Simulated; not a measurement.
**BeMg+ (doublet): PBE, BLYP, r2SCAN, B97M-V, PBE0, B3LYP, wB97M-V, B2PLYP over vertical gaps between states, def2-QZVPP**

How well do these functionals follow the top wave-function level for BeMg+ (doublet) over vertical gaps between states?

Program: an electronic-structure code, Gaussian basis. Level of theory: def2-QZVPP, all electrons in the functionals, frozen cores in the correlation of double hybrids and RPA. These are calculated values, not measurements.

To be run: PBE, BLYP, r2SCAN, B97M-V, PBE0, B3LYP, wB97M-V, B2PLYP, at charge 1, doublet; charge 1, quartet.

## (1) The system

The geometry is a PBE0/def2-TZVP stationary point (not a proven minimum).

2 atoms, charge 1, spin multiplicity 2.

Atoms are counted from 1 here; the program's logs count them from 0.

No contacts short enough for the rule that draws bonds.

No dispersion term is added; B97M-V, wB97M-V hold VV10 nonlocal correlation. B3LYP takes the VWN-RPA correlation.

The geometry shown and the zero of energy belong to the point charge 1, doublet. The yardstick, UCCSD(T), and other wave-function levels (R restricted, U unrestricted, valence and pair active spaces) come from earlier runs.

## (2) PBE, charge 1, doublet

Input file in.yaml:

```yaml
crystal:
  periodic: [false, false, false]
  atoms:
    - {symbol: Be, position_ang: [0.000000, 0.000000, 0.000000]}
    - {symbol: Mg, position_ang: [0.000000, 0.000000, 2.630100]}
basis:
  gaussian: {orbitals: "def2-QZVPP.json"}
total_charge: 1
magnetization: {spin_polarized: true, initial_magnetization: 1}
hamiltonian: {xc: {name: PBE}}
output: {orbitals: {seedname: orbitals}}
```

Command:

```console
> dft run in.yaml --threads 1 --pin off --events-out ev --progress --plain --max-ram 2393MiB
```

Output:

```text
Functional definition: PBE
  name "PBE"
  cite "Perdew, Burke & Ernzerhof, Phys. Rev. Lett. 77, 3865 (1996) doi:10.1103/PhysRevLett.77.3865"
  parent pbe
  parameter kappa = 0.804
  parameter beta = 0.06672455060314922
  exchange = pbe_x(kappa = kappa, mu = beta*pi^2/3)
  correlation = pbe_c(beta = beta)
536 factors; their error is unknown
mean field evaluation 1: about -5831.7397 eV, gradient 9.0e0 eV
mean field evaluation 2: about -5829.8070 eV, gradient 1.4e1 eV
mean field evaluation 4: about -5832.7436 eV, gradient 1.1e0 eV
mean field evaluation 8: about -5832.7686 eV, gradient 1.7e-2 eV
mean field evaluation 16: about -5832.7635 eV, gradient 3.6e-5 eV
mean field -5832.76351008 eV, -214.3501054063 hartree, gradient 3.6e-5 eV, S^2 0.773277; 0 other end points of the search recorded, 0 dependent functions left out
reference -5832.76355691 eV, -214.3501071274 hartree; 8, 7 occupied and 91, 92 virtual orbitals, 536 factors
Total energy: -5832.76355691 eV, -214.3501071274 hartree
```

Wall time 1.7 s (1 thread of Arm Neoverse V2, shared host).

From the report: ⟨S²⟩ of the determinant 0.773 (pure doublet: 0.75).

## (3) PBE, charge 1, quartet

Changes to in.yaml since step 2:

```diff
@@ -8,3 +8,3 @@
 total_charge: 1
-magnetization: {spin_polarized: true, initial_magnetization: 1}
+magnetization: {spin_polarized: true, initial_magnetization: 3}
 hamiltonian: {xc: {name: PBE}}
```

The command is unchanged.

Output:

```text
Functional definition: PBE
  name "PBE"
  cite "Perdew, Burke & Ernzerhof, Phys. Rev. Lett. 77, 3865 (1996) doi:10.1103/PhysRevLett.77.3865"
  parent pbe
  parameter kappa = 0.804
  parameter beta = 0.06672455060314922
  exchange = pbe_x(kappa = kappa, mu = beta*pi^2/3)
  correlation = pbe_c(beta = beta)
536 factors; their error is unknown
mean field evaluation 1: about -5828.2417 eV, gradient 8.6e0 eV
mean field evaluation 2: about -5825.2351 eV, gradient 1.4e1 eV
mean field evaluation 4: about -5829.4893 eV, gradient 2.7e-1 eV
mean field evaluation 8: about -5829.4844 eV, gradient 1.8e-2 eV
mean field evaluation 16: about -5829.4844 eV, gradient 8.7e-5 eV
mean field evaluation 32: about -5829.2688 eV, gradient 7.9e-2 eV
mean field -5829.48438339 eV, -214.2295997232 hartree, gradient 4.5e-6 eV, S^2 3.750029; 6 other end points of the search recorded, 0 dependent functions left out
reference -5829.48443391 eV, -214.2296015798 hartree; 9, 6 occupied and 90, 93 virtual orbitals, 536 factors
Total energy: -5829.48443391 eV, -214.2296015798 hartree
```

Wall time 5.5 s (1 thread of Arm Neoverse V2, shared host).

From the report: ⟨S²⟩ of the determinant 3.750 (pure quartet: 3.75).

From charge 1, doublet: +75.6 kcal/mol.

## (4) BLYP, charge 1, doublet

Changes to in.yaml since step 3:

```diff
@@ -8,4 +8,3 @@
 total_charge: 1
-magnetization: {spin_polarized: true, initial_magnetization: 3}
-hamiltonian: {xc: {name: PBE}}
-output: {orbitals: {seedname: orbitals}}
+magnetization: {spin_polarized: true, initial_magnetization: 1}
+hamiltonian: {xc: {name: BLYP}}
```

Launched as before.

Output:

```text
Functional definition: BLYP
  name "BLYP"
  cite "Becke, Phys. Rev. A 38, 3098 (1988) doi:10.1103/PhysRevA.38.3098"
  cite "Lee, Yang & Parr, Phys. Rev. B 37, 785 (1988) doi:10.1103/PhysRevB.37.785"
  parameter beta = 0.0042
  parameter a = 0.04918
  parameter b = 0.132
  parameter c = 0.2533
  parameter d = 0.349
  exchange = b88_x(beta = beta)
  correlation = lyp_c(a = a, b = b, c = c, d = d)
536 factors; their error is unknown
mean field evaluation 1: about -5836.1240 eV, gradient 9.3e0 eV
mean field evaluation 2: about -5833.5690 eV, gradient 1.6e1 eV
mean field evaluation 4: about -5837.1676 eV, gradient 1.3e0 eV
mean field evaluation 8: about -5837.2002 eV, gradient 2.0e-2 eV
mean field evaluation 16: about -5837.1950 eV, gradient 4.7e-5 eV
mean field -5837.19502237 eV, -214.5129604791 hartree, gradient 4.7e-5 eV, S^2 0.768072; 0 other end points of the search recorded, 0 dependent functions left out
reference -5837.19529574 eV, -214.5129705254 hartree; 8, 7 occupied and 91, 92 virtual orbitals, 536 factors
Total energy: -5837.19529574 eV, -214.5129705254 hartree
```

It took 1.7 s on 1 thread of Arm Neoverse V2, shared host.

From the report: ⟨S²⟩ of the determinant 0.768 (pure doublet: 0.75).

## (5) BLYP, charge 1, quartet

Changes to in.yaml since step 4:

```diff
@@ -8,3 +8,3 @@
 total_charge: 1
-magnetization: {spin_polarized: true, initial_magnetization: 1}
+magnetization: {spin_polarized: true, initial_magnetization: 3}
 hamiltonian: {xc: {name: BLYP}}
```

Launched as before.

Output:

```text
Functional definition: BLYP
  name "BLYP"
  cite "Becke, Phys. Rev. A 38, 3098 (1988) doi:10.1103/PhysRevA.38.3098"
  cite "Lee, Yang & Parr, Phys. Rev. B 37, 785 (1988) doi:10.1103/PhysRevB.37.785"
  parameter beta = 0.0042
  parameter a = 0.04918
  parameter b = 0.132
  parameter c = 0.2533
  parameter d = 0.349
  exchange = b88_x(beta = beta)
  correlation = lyp_c(a = a, b = b, c = c, d = d)
536 factors; their error is unknown
mean field evaluation 1: about -5832.3672 eV, gradient 8.9e0 eV
mean field evaluation 2: about -5828.8453 eV, gradient 1.5e1 eV
mean field evaluation 4: about -5833.7013 eV, gradient 2.5e-1 eV
mean field evaluation 8: about -5833.6964 eV, gradient 1.5e-2 eV
mean field evaluation 16: about -5833.6964 eV, gradient 2.1e-5 eV
mean field evaluation 32: about -5833.4740 eV, gradient 2.9e0 eV
mean field -5833.69641115 eV, -214.3843888883 hartree, gradient 2.0e-6 eV, S^2 3.750011; 6 other end points of the search recorded, 0 dependent functions left out
reference -5833.69674472 eV, -214.3844011469 hartree; 9, 6 occupied and 90, 93 virtual orbitals, 536 factors
Total energy: -5833.69674472 eV, -214.3844011469 hartree
```

Wall time 6.5 s (1 thread of Arm Neoverse V2, shared host).

From the report: ⟨S²⟩ of the determinant 3.750 (pure quartet: 3.75).

From charge 1, doublet: +80.7 kcal/mol.

## (6) r2SCAN, charge 1, doublet

Changes to in.yaml since step 5:

```diff
@@ -8,3 +8,3 @@
 total_charge: 1
-magnetization: {spin_polarized: true, initial_magnetization: 3}
-hamiltonian: {xc: {name: BLYP}}
+magnetization: {spin_polarized: true, initial_magnetization: 1}
+hamiltonian: {xc: {name: r2SCAN}}
```

Launched as before.

Output:

```text
Functional definition: r2SCAN
  name "r2SCAN"
  cite "Furness, Kaplan, Ning, Perdew & Sun, J. Phys. Chem. Lett. 11, 8208 (2020) doi:10.1021/acs.jpclett.0c02405"
  cite "Furness, Kaplan, Ning, Perdew & Sun, J. Phys. Chem. Lett. 11, 9248 (2020) doi:10.1021/acs.jpclett.0c03077"
  parent r2scan
  parameter k0 = 0.174
  parameter k1 = 0.065
  parameter a1 = 4.9479
  exchange = r2scan_x(k0 = k0, k1 = k1, a1 = a1)
  correlation = r2scan_c
536 factors; their error is unknown
mean field evaluation 1: about -5835.1502 eV, gradient 7.6e0 eV
mean field evaluation 2: about -5834.8916 eV, gradient 8.8e0 eV
mean field evaluation 4: about -5835.9362 eV, gradient 5.8e-1 eV
mean field evaluation 8: about -5835.9402 eV, gradient 3.0e-2 eV
mean field -5835.94025739 eV, -214.4668487168 hartree, gradient 8.5e-5 eV, S^2 0.810614; 0 other end points of the search recorded, 0 dependent functions left out
reference -5835.94027763 eV, -214.4668494606 hartree; 8, 7 occupied and 91, 92 virtual orbitals, 536 factors
Total energy: -5835.94027763 eV, -214.4668494606 hartree
```

Wall time 3.1 s (1 thread of Arm Neoverse V2, shared host).

From the report: ⟨S²⟩ of the determinant 0.811 (pure doublet: 0.75).

## (7) r2SCAN, charge 1, quartet

Changes to in.yaml since step 6:

```diff
@@ -8,3 +8,3 @@
 total_charge: 1
-magnetization: {spin_polarized: true, initial_magnetization: 1}
+magnetization: {spin_polarized: true, initial_magnetization: 3}
 hamiltonian: {xc: {name: r2SCAN}}
```

The command is unchanged.

Output:

```text
Functional definition: r2SCAN
  name "r2SCAN"
  cite "Furness, Kaplan, Ning, Perdew & Sun, J. Phys. Chem. Lett. 11, 8208 (2020) doi:10.1021/acs.jpclett.0c02405"
  cite "Furness, Kaplan, Ning, Perdew & Sun, J. Phys. Chem. Lett. 11, 9248 (2020) doi:10.1021/acs.jpclett.0c03077"
  parent r2scan
  parameter k0 = 0.174
  parameter k1 = 0.065
  parameter a1 = 4.9479
  exchange = r2scan_x(k0 = k0, k1 = k1, a1 = a1)
  correlation = r2scan_c
536 factors; their error is unknown
mean field evaluation 1: about -5832.0801 eV, gradient 6.9e0 eV
mean field evaluation 2: about -5830.5964 eV, gradient 1.1e1 eV
mean field evaluation 4: about -5832.9318 eV, gradient 3.1e-1 eV
mean field evaluation 8: about -5832.9284 eV, gradient 5.7e-2 eV
mean field evaluation 16: about -5832.9284 eV, gradient 5.1e-5 eV
mean field evaluation 32: about -5832.6370 eV, gradient 3.2e0 eV
mean field -5832.92844376 eV, -214.3561666072 hartree, gradient 3.5e-6 eV, S^2 3.750094; 6 other end points of the search recorded, 0 dependent functions left out
reference -5832.92846330 eV, -214.3561673253 hartree; 9, 6 occupied and 90, 93 virtual orbitals, 536 factors
Total energy: -5832.92846330 eV, -214.3561673253 hartree
```

Wall time 11 s (1 thread of Arm Neoverse V2, shared host).

From the report: ⟨S²⟩ of the determinant 3.750 (pure quartet: 3.75).

From charge 1, doublet: +69.5 kcal/mol.

## (8) B97M-V, charge 1, doublet

Changes to in.yaml since step 7:

```diff
@@ -8,3 +8,3 @@
 total_charge: 1
-magnetization: {spin_polarized: true, initial_magnetization: 3}
-hamiltonian: {xc: {name: r2SCAN}}
+magnetization: {spin_polarized: true, initial_magnetization: 1}
+hamiltonian: {xc: {name: B97M-V}}
```

The command is unchanged.

Output (excerpt; [...] marks lines left out):

```text
Functional definition: B97M-V
  name "B97M-V"
  cite "Mardirossian & Head-Gordon, J. Chem. Phys. 142, 074111 (2015) doi:10.1063/1.4907719"
  cite "Becke, J. Chem. Phys. 107, 8554 (1997) doi:10.1063/1.475007"
  cite "Vydrov & Van Voorhis, J. Chem. Phys. 133, 244103 (2010) doi:10.1063/1.3521275"
  # Of w^i u^j: cxij and so on, Table III.
[...]
  gx(w, u) = cx00 + cx01*u + cx02*u^2 + (cx10 + cx11*u)*w
  gss(w, u) = css00 + css02*u^2 + css10*w + (css32*w^3 + css42*w^4)*u^2
  gos(w, u) = cos00 + cos01*u + cos03*u^3 + cos10*w + cos32*w^3*u^2
[...]
      + integral(e_c_pw_mod_opposite_spin*gos(b97_w_opposite, b97_u_opposite)) + vv10(b, c)
536 factors; their error is unknown
[...]
mean field -5836.30601735 eV, -214.4802901474 hartree, gradient 3.4e-5 eV, S^2 0.756696; 0 other end points of the search recorded, 0 dependent functions left out
reference -5836.30608419 eV, -214.4802926035 hartree; 8, 7 occupied and 91, 92 virtual orbitals, 536 factors
Total energy: -5836.30608419 eV, -214.4802926035 hartree
```

It took 5.5 s on 1 thread of Arm Neoverse V2, shared host.

From the report: ⟨S²⟩ of the determinant 0.757 (pure doublet: 0.75).

## (9) B97M-V, charge 1, quartet

Changes to in.yaml since step 8:

```diff
@@ -8,3 +8,3 @@
 total_charge: 1
-magnetization: {spin_polarized: true, initial_magnetization: 1}
+magnetization: {spin_polarized: true, initial_magnetization: 3}
 hamiltonian: {xc: {name: B97M-V}}
```

The command is unchanged.

Output (excerpt; [...] marks lines left out):

```text
Functional definition: B97M-V
  name "B97M-V"
  cite "Mardirossian & Head-Gordon, J. Chem. Phys. 142, 074111 (2015) doi:10.1063/1.4907719"
  cite "Becke, J. Chem. Phys. 107, 8554 (1997) doi:10.1063/1.475007"
  cite "Vydrov & Van Voorhis, J. Chem. Phys. 133, 244103 (2010) doi:10.1063/1.3521275"
  # Of w^i u^j: cxij and so on, Table III.
[...]
  gx(w, u) = cx00 + cx01*u + cx02*u^2 + (cx10 + cx11*u)*w
  gss(w, u) = css00 + css02*u^2 + css10*w + (css32*w^3 + css42*w^4)*u^2
  gos(w, u) = cos00 + cos01*u + cos03*u^3 + cos10*w + cos32*w^3*u^2
[...]
      + integral(e_c_pw_mod_opposite_spin*gos(b97_w_opposite, b97_u_opposite)) + vv10(b, c)
536 factors; their error is unknown
[...]
mean field -5832.92896398 eV, -214.3561857250 hartree, gradient 5.4e-6 eV, S^2 3.750305; 10 other end points of the search recorded, 0 dependent functions left out
reference -5832.92903523 eV, -214.3561883435 hartree; 9, 6 occupied and 90, 93 virtual orbitals, 536 factors
Total energy: -5832.92903523 eV, -214.3561883435 hartree
```

It took 25 s on 1 thread of Arm Neoverse V2, shared host; peak memory 0.25 GiB.

From the report: ⟨S²⟩ of the determinant 3.750 (pure quartet: 3.75).

From charge 1, doublet: +77.9 kcal/mol.

[end of part 1 of 2]
